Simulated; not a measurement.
# Al₃H+ (quartet): correlated methods under varied settings, part 2 of 2

Gaussian basis; the settings change from run to run. The steps go on from the part before.

### Step 6. BCCD(T)/cc-pVDZ

Input file in.yaml:

```yaml
crystal:
  periodic: [false, false, false]
  atoms:
    - {symbol: Al, position_ang: [0.000000, 0.563450, 1.943331]}
    - {symbol: Al, position_ang: [0.000000, -1.153806, 0.000000]}
    - {symbol: Al, position_ang: [0.000000, 0.563450, -1.943331]}
    - {symbol: H, position_ang: [0.000000, 0.720211, 0.000000]}
basis:
  gaussian: {orbitals: cc-pVDZ}
total_charge: 1
magnetization: {spin_polarized: true, initial_magnetization: 3}
hamiltonian: {xc: {name: B3LYP}}
correlation: {method: bccd_t, electrons: outside_noble_gas}
output: {forces: true}
```

Launch:

```bash
$ dft run in.yaml --threads 1 --pin off --events-out ev --progress --plain --max-ram 2393MiB
```

Log (excerpt; [...] marks lines left out):

```text
Functional definition: B3LYP
  name "B3LYP"
  cite "Stephens, Devlin, Chabalowski & Frisch, J. Phys. Chem. 98, 11623 (1994) doi:10.1021/j100096a001"
  cite "Becke, Phys. Rev. A 38, 3098 (1988) doi:10.1103/PhysRevA.38.3098"
  cite "Lee, Yang & Parr, Phys. Rev. B 37, 785 (1988) doi:10.1103/PhysRevB.37.785"
  cite "Vosko, Wilk & Nusair, Can. J. Phys. 58, 1200 (1980) doi:10.1139/p80-159"
[...]
588 factors; integrals over basis functions are off by at most 1.3e-3 eV
[...]
mean field -19798.25026068 eV, -727.5722773440 hartree, gradient 7.5e-6 eV, S^2 3.760721; 10 other end points of the search recorded, 0 dependent functions left out
15 core orbitals not correlated: weight in the atoms' cores, before any rotation towards them, 1.000 or more for the frozen orbitals, at most 0.000 for the correlated occupied ones
reference -19754.90151997 eV, -725.9792405057 hartree; 6, 3 occupied and 38, 41 virtual orbitals, 588 factors
second order -4.16791287 eV of doubles, -0.22285504 eV of singles
cycle   1  -4.71439372 eV  change   -3.2e-1 eV  update   8.8e-2
[...]
cycle  20  -4.95411145 eV  change   -1.4e-7 eV  update   4.0e-7
perturbative correction -0.34058030 eV, -0.0125160952 hartree
[...]
Total energy: -19760.19621172 eV, -726.1738168387 hartree
Atom 0 at     0.000000     0.563450     1.943331 Å, force    -0.000000    -0.174707    -0.508082 eV/Å
Atom 1 at     0.000000    -1.153806     0.000000 Å, force    -0.000000    -0.676230    -0.000000 eV/Å
Atom 2 at     0.000000     0.563450    -1.943331 Å, force    -0.000000    -0.174707     0.508082 eV/Å
Atom 3 at     0.000000     0.720211     0.000000 Å, force    -0.000000     1.025643     0.000000 eV/Å
Dipole moment:     0.000000     0.242936     0.000000 e Å
```

It took 36 s on 1 thread of Arm Neoverse N1, shared host; peak memory 0.25 GiB.

From the report: ⟨S²⟩ of the determinant 3.761 (pure quartet: 3.75); correlation -5.2947 eV; largest double amplitude 0.12.

### Step 7. CCSD(T) on ROHF/def2-mTZVP

Input file in.yaml:

```yaml
crystal:
  periodic: [false, false, false]
  atoms:
    - {symbol: Al, position_ang: [0.000000, 0.563450, 1.943331]}
    - {symbol: Al, position_ang: [0.000000, -1.153806, 0.000000]}
    - {symbol: Al, position_ang: [0.000000, 0.563450, -1.943331]}
    - {symbol: H, position_ang: [0.000000, 0.720211, 0.000000]}
basis:
  gaussian: {orbitals: def2-mTZVP}
total_charge: 1
magnetization: {spin_polarized: false, initial_magnetization: 3}
correlation: {method: ccsd_t, electrons: outside_noble_gas}
scf: {omitted_lower_state_checks: [cluster_reference]}
```

Same command.

Log (excerpt; [...] marks lines left out):

```text
Functional definition: HF
  name "HF"
  cite "Fock, Z. Phys. 61, 126 (1930) doi:10.1007/BF01340294"
  parent pbe
[...]
613 factors; integrals over basis functions are off by at most 5.9e-4 eV
[...]
mean field -19755.11329814 eV, -725.9870232101 hartree, gradient 3.0e-6 eV, S^2 3.750000; 7 other end points of the search recorded, 0 dependent functions left out
15 core orbitals not correlated: weight in the atoms' cores, before any rotation towards them, 1.000 or more for the frozen orbitals, at most 0.000 for the correlated occupied ones
reference -19755.11329814 eV, -725.9870232101 hartree; 6, 3 occupied and 48, 51 virtual orbitals, 613 factors
second order -3.17420058 eV of doubles, -0.06116114 eV of singles
cycle   1  -3.68140151 eV  change   -4.4e-1 eV  update   1.0e-1
[...]
cycle  16  -4.03561498 eV  change   -1.4e-6 eV  update   5.0e-6
perturbative correction -0.28437307 eV, -0.0104505174 hartree
Total energy: -19759.43328619 eV, -726.1457798425 hartree
Checks for a lower state left out: cluster_reference
```

Wall time 5.5 s (1 thread of Arm Neoverse N1, shared host).

From the report: correlation -4.3200 eV; T1 0.046; largest double amplitude 0.13.

### Step 8. CCSD on UHF/cc-pVDZ

Input file in.yaml:

```yaml
crystal:
  periodic: [false, false, false]
  atoms:
    - {symbol: Al, position_ang: [0.000000, 0.563450, 1.943331]}
    - {symbol: Al, position_ang: [0.000000, -1.153806, 0.000000]}
    - {symbol: Al, position_ang: [0.000000, 0.563450, -1.943331]}
    - {symbol: H, position_ang: [0.000000, 0.720211, 0.000000]}
basis:
  gaussian: {orbitals: cc-pVDZ, fitting: {mean_field: def2-universal-jkfit}}
total_charge: 1
magnetization: {spin_polarized: true, initial_magnetization: 3}
correlation: {method: ccsd, electrons: outside_noble_gas}
accuracy: high
```

Same command.

Log (excerpt; [...] marks lines left out):

```text
Functional definition: HF
  name "HF"
  cite "Fock, Z. Phys. 61, 126 (1930) doi:10.1007/BF01340294"
  parent pbe
[...]
402 factors; integrals over basis functions are off by at most 2.1e-1 eV
[...]
mean field -19755.43848707 eV, -725.9989736826 hartree, gradient 1.4e-8 eV, S^2 3.971224; 24 other end points of the search recorded, 0 dependent functions left out
determinant -19755.43848707 eV, -725.9989736826 hartree, with singles and doubles -19759.82812134 eV, -726.1602897667 hartree
determinant -19755.43520226 eV, -725.9988529680 hartree, with singles and doubles -19759.98413096 eV, -726.1660230144 hartree
determinant -19755.42848901 eV, -725.9986062606 hartree, with singles and doubles -19759.99947525 eV, -726.1665869067 hartree
determinant -19755.40664125 eV, -725.9978033703 hartree, with singles and doubles -19759.97517733 eV, -726.1656939747 hartree
[...]
determinant -19755.43848707 eV, -725.9989736826 hartree, with singles and doubles -19759.95085843 eV, -726.1648002715 hartree
determinant -19755.43520226 eV, -725.9988529680 hartree, with singles and doubles -19759.99191923 eV, -726.1663092282 hartree
determinant -19755.42848901 eV, -725.9986062606 hartree, with singles and doubles -19760.00101950 eV, -726.1666436568 hartree
determinant -19755.40664125 eV, -725.9978033703 hartree, with singles and doubles -19759.99056304 eV, -726.1662593890 hartree
15 core orbitals not correlated: weight in the atoms' cores, before any rotation towards them, 1.000 or more for the frozen orbitals, at most 0.000 for the correlated occupied ones
reference -19755.42848901 eV, -725.9986062606 hartree; 6, 3 occupied and 38, 41 virtual orbitals, 402 factors
second order -3.68420581 eV of doubles, -0.00000000 eV of singles
cycle   1  -4.57252949 eV  change    1.0e-6 eV  update   2.1e-6
[...]
cycle  17  -4.57253025 eV  change   4.4e-10 eV  update  9.0e-10
Total energy: -19760.00101926 eV, -726.1666436480 hartree
```

It took 32 s on 1 thread of Arm Neoverse N1, shared host.

From the report: ⟨S²⟩ of the determinant 3.821 (pure quartet: 3.75); correlation -4.5725 eV; T1 0.039; largest double amplitude 0.12.

### Step 9. BCCD/def2-mTZVP

Edit in.yaml of step 8 so:

```diff
@@ -8,6 +8,8 @@
 basis:
-  gaussian: {orbitals: cc-pVDZ, fitting: {mean_field: def2-universal-jkfit}}
+  gaussian: {orbitals: def2-mTZVP}
 total_charge: 1
 magnetization: {spin_polarized: true, initial_magnetization: 3}
-correlation: {method: ccsd, electrons: outside_noble_gas}
-accuracy: high
+hamiltonian: {xc: {name: B3LYP}}
+correlation: {method: bccd, electrons: valence}
+scf: {lower_state_search: off}
+output: {forces: true}
```

Launched as before.

Log (excerpt; [...] marks lines left out):

```text
Functional definition: B3LYP
  name "B3LYP"
  cite "Stephens, Devlin, Chabalowski & Frisch, J. Phys. Chem. 98, 11623 (1994) doi:10.1021/j100096a001"
  cite "Becke, Phys. Rev. A 38, 3098 (1988) doi:10.1103/PhysRevA.38.3098"
  cite "Lee, Yang & Parr, Phys. Rev. B 37, 785 (1988) doi:10.1103/PhysRevB.37.785"
  cite "Vosko, Wilk & Nusair, Can. J. Phys. 58, 1200 (1980) doi:10.1139/p80-159"
[...]
613 factors; integrals over basis functions are off by at most 5.9e-4 eV
[...]
mean field -19798.27802275 eV, -727.5732975812 hartree, gradient 5.0e-6 eV, S^2 3.757339; 0 other end points of the search recorded, 0 dependent functions left out
15 core orbitals not correlated: weight in the atoms' cores, before any rotation towards them, 1.000 or more for the frozen orbitals, at most 0.000 for the correlated occupied ones
reference -19754.58005448 eV, -725.9674268667 hartree; 6, 3 occupied and 48, 51 virtual orbitals, 613 factors
second order -3.61345904 eV of doubles, -0.28430035 eV of singles
cycle   1  -4.13117113 eV  change   -2.4e-1 eV  update   8.8e-2
[...]
cycle  20  -4.37246822 eV  change   -1.4e-8 eV  update   2.5e-7
[...]
Total energy: -19758.95252270 eV, -726.1281121101 hartree
Atom 0 at     0.000000     0.563450     1.943331 Å, force     0.000000    -0.383369    -0.714178 eV/Å
Atom 1 at     0.000000    -1.153806     0.000000 Å, force    -0.000000    -0.282522    -0.000000 eV/Å
Atom 2 at     0.000000     0.563450    -1.943331 Å, force     0.000000    -0.383369     0.714178 eV/Å
Atom 3 at     0.000000     0.720211     0.000000 Å, force     0.000000     1.049259    -0.000000 eV/Å
Dipole moment:    -0.000000     0.261649     0.000000 e Å
Checks for a lower state left out: starts, cluster_reference, orbital_swaps, neighbouring_geometries, increment
```

Wall time 24 s (1 thread of Arm Neoverse N1, shared host); peak memory 0.32 GiB.

From the report: ⟨S²⟩ of the determinant 3.757 (pure quartet: 3.75); correlation -4.3725 eV; largest double amplitude 0.13.

### Step 10. CISD/cc-pVDZ

Input file in.yaml:

```yaml
crystal:
  periodic: [false, false, false]
  atoms:
    - {symbol: Al, position_ang: [0.000000, 0.563450, 1.943331]}
    - {symbol: Al, position_ang: [0.000000, -1.153806, 0.000000]}
    - {symbol: Al, position_ang: [0.000000, 0.563450, -1.943331]}
    - {symbol: H, position_ang: [0.000000, 0.720211, 0.000000]}
basis:
  gaussian: {orbitals: cc-pVDZ}
total_charge: 1
magnetization: {spin_polarized: false, initial_magnetization: 3}
correlation: {active_space: {ras: {orbitals: [3, 3, 38], electrons: 9, max_holes: 2, max_particles: 2}, fixed_orbitals: true}}
accuracy: high
```

Same command.

Log:

```text
Functional definition: HF
  name "HF"
  cite "Fock, Z. Phys. 61, 126 (1930) doi:10.1007/BF01340294"
  parent pbe
  exchange = exact_x
  correlation = 0
1295 factors; integrals over basis functions are off by at most 3.5e-9 eV
mean field evaluation 1: about -19754.0522 eV, gradient 9.5e0 eV
mean field evaluation 2: about -19754.0597 eV, gradient 9.5e0 eV
mean field evaluation 4: about -19755.0938 eV, gradient 2.0e0 eV
mean field evaluation 8: about -19755.2853 eV, gradient 1.4e-1 eV
mean field evaluation 16: about -19754.6152 eV, gradient 2.7e0 eV
mean field evaluation 32: about -19754.7043 eV, gradient 4.2e0 eV
mean field -19755.28595781 eV, -725.9933683356 hartree, gradient 2.6e-8 eV, S^2 3.750000; 7 other end points of the search recorded, 0 dependent functions left out
reference -19755.28595781 eV, -725.9933683356 hartree; 21, 18 occupied and 38, 41 virtual orbitals, 1295 factors
state -19759.63213971 eV, -726.1530875747 hartree
Total energy: -19759.63213971 eV, -726.1530875747 hartree
```

It took 24 s on 1 thread of Arm Neoverse N1, shared host.

From the report: 45,248 determinants.

### Step 11. All runs side by side

 † marks a result that the program doubts.

```
                              level         correlated  functions  energy (eV)   time
             MRCISD+Q(7,8)/STO-3G †  outside noble gas         28  -19520.3301   32 s
                BCCD on UHF/cc-pVDZ  outside noble gas         59  -19759.9855   40 s
               CCSD on ROHF/cc-pVDZ  outside noble gas         59  -19759.9916   22 s
              BCCD(T) on UHF/STO-3G            valence         28  -19520.1751  4.1 s
BCCD(T)/cc-pVDZ (on B3LYP orbitals)  outside noble gas         59  -19760.1962   36 s
         CCSD(T) on ROHF/def2-mTZVP  outside noble gas         69  -19759.4333  5.5 s
                CCSD on UHF/cc-pVDZ  outside noble gas         59  -19760.0010   32 s
BCCD/def2-mTZVP (on B3LYP orbitals)            valence         69  -19758.9525   24 s
                       CISD/cc-pVDZ            valence         59  -19759.6321   24 s
```

### Step 12. What came out

The summary covers parts 1 to 2.

```
quantity                         value
    runs                             9
quickest  BCCD(T) on UHF/STO-3G, 4.1 s
 slowest     BCCD on UHF/cc-pVDZ, 40 s
```

**Reading.** Total energies in different bases, with other cores or another treatment of relativity can't be set against each other. BCCD on UHF/cc-pVDZ took 10 times as long as BCCD(T) on UHF/STO-3G; the jobs differ in more than the method.
